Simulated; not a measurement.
With LDA (plane waves, PAW), In in the body-centred tetragonal structure (I4/mmm) relaxes to a = 3.151 Å, c = 4.946 Å. In has 12 nearest neighbours from 3.15 Å (cuboctahedral).

Electronic character: metallic (no gap).

An equation-of-state fit gives a bulk modulus of 49.8 GPa. The relaxed-ion elastic constants in GPa are C11 = 72.5, C12 = 34.7, C13 = 44.8, C33 = 58.1, C44 = 5.4, C66 = 9.2. The elastic constants imply a Debye temperature near 121 K.

Measured, for comparison: V (Å³/atom) 25.70 [static lattice; 0 K; as given in K. Lejaeghere, V. Van Speybroeck, G. Van Oost et al., Critical reviews in solid state and materials sciences (2013), arXiv:1204.2733] against 24.55; B₀ (GPa) 44.7 [static lattice; 0 K; as given in K. Lejaeghere, V. Van Speybroeck, G. Van Oost et al., Critical reviews in solid state and materials sciences (2013), arXiv:1204.2733] against 49.8. The calculation is for a static lattice.

The LDA relaxation kept the symmetry of its start. As this level gives no gap, shear constants depend on the k-mesh and smearing (Fermi–Dirac, 0.1 eV here). Axis ratios of metals converge slowly with the k-mesh, so a and c are less sure than the volume. Scalar-relativistic: spin–orbit coupling is off unless named, which matters more the heavier the elements.

Potentials: the later of the program's two PAW sets.
